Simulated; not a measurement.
With LDA in a plane-wave PAW code, MoSe2 in the hexagonal phase (P6_3/mmc; Mo on 2c, Se on 4f) relaxes to a = 3.248 Å, c = 12.742 Å. Mo has 6 nearest neighbours from 2.50 Å (trigonal prismatic); Se has 3 nearest neighbours from 2.50 Å (trigonal pyramidal). Its formation energy from the elements is -0.73 eV/atom, with no fitted shifts.

The Kohn–Sham gap is 0.72 eV (indirect). The valence maximum lies at Γ and the conduction minimum on the K–Γ line, 45 % of the way from K (6 equivalent valleys). Electrons at the band edge weigh 0.44, 0.44, 0.64 mₑ (principal values). The hole mass is 0.79, 0.79, 1.4 mₑ (principal values).

The bulk modulus is 401 kbar. The relaxed-ion elastic constants in GPa are C11 = 196, C12 = 44.9, C13 = 13.2, C33 = 52.5, C44 = 20.6. The elastic constants imply a Debye temperature near 288 K. Perturbation theory gives ε∞ = 16.8 (xx = yy), 8.80 (zz). Letting the ions move raises it to ε0 = 17.3 (xx = yy), 8.95 (zz). Born charges are Mo -1.63, Se +0.82 e. The phonon dispersion is stable (no imaginary branch). Without the LO–TO term the highest mode at Γ lies at 357 cm^-1.

Measured, for comparison: gap (eV) 1.09 [bulk 2H; room temperature; as given in Carlos M. O. Bastos, Rafael Besse, Juarez L. F. Da Silva et al., Physical Review Materials (2019), arXiv:1903.08112] against 0.72 (no spin–orbit coupling); a (Å) 3.289 [room temperature; 300 K; as given in arXiv:1605.07067] against 3.248; c (Å) 12.927 [room temperature; 300 K; as given in arXiv:1605.07067] against 12.742. The calculation is for a static lattice.

The LDA relaxation kept the symmetry of its start. The run is not spin-polarised. A crystal of weakly bound layers computed without a dispersion correction: the cell and the soft elastic constants depend strongly on that. The references are the lowest solids computed at this level, not always the standard phases. Spin–orbit coupling is left out wherever it is not named.

Potentials: the earlier of the program's two PAW sets. The files were generated under PBE; for other functionals the program regenerates the frozen cores, and for LDA and PBEsol the local potential too.
